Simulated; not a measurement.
According to r²SCAN+D4 (plane waves, PAW), Eu in the bcc (W type) structure (Im-3m) relaxes to a = 4.426 Å.

Electronic character: metallic (no gap). The magnetic state found is ferromagnetic.

The bulk modulus is 14.6 GPa. The relaxed-ion elastic constants in GPa are C11 = 17.7, C12 = 12.9, C44 = 13.0. The elastic constants imply a Debye temperature near 102 K.

Measured, for comparison: B₀ (GPa) 10.9 [room temperature; as given in arXiv:1012.3782] against 14.6. The calculation is for a static lattice.

The r²SCAN+D4 relaxation kept the symmetry of its start. Magnetic state: ferromagnetic, chosen from 3 collinear starts compared on coarse meshes (ties went to the first, and starts can fall back to one state), not a proven ground state. Textbook magnetic order: helical. Caveat: open 4f shells can settle in a state that is not the lowest. Other orbital occupations within this spin state were not tried. No Hubbard U is applied. The pairwise dispersion correction was not fitted to metals. As this level gives no gap, shear constants depend on the k-mesh and smearing (Fermi–Dirac, 0.1 eV here). Spin–orbit coupling is left out wherever it is not named.

Potentials: the later of the program's two PAW sets.
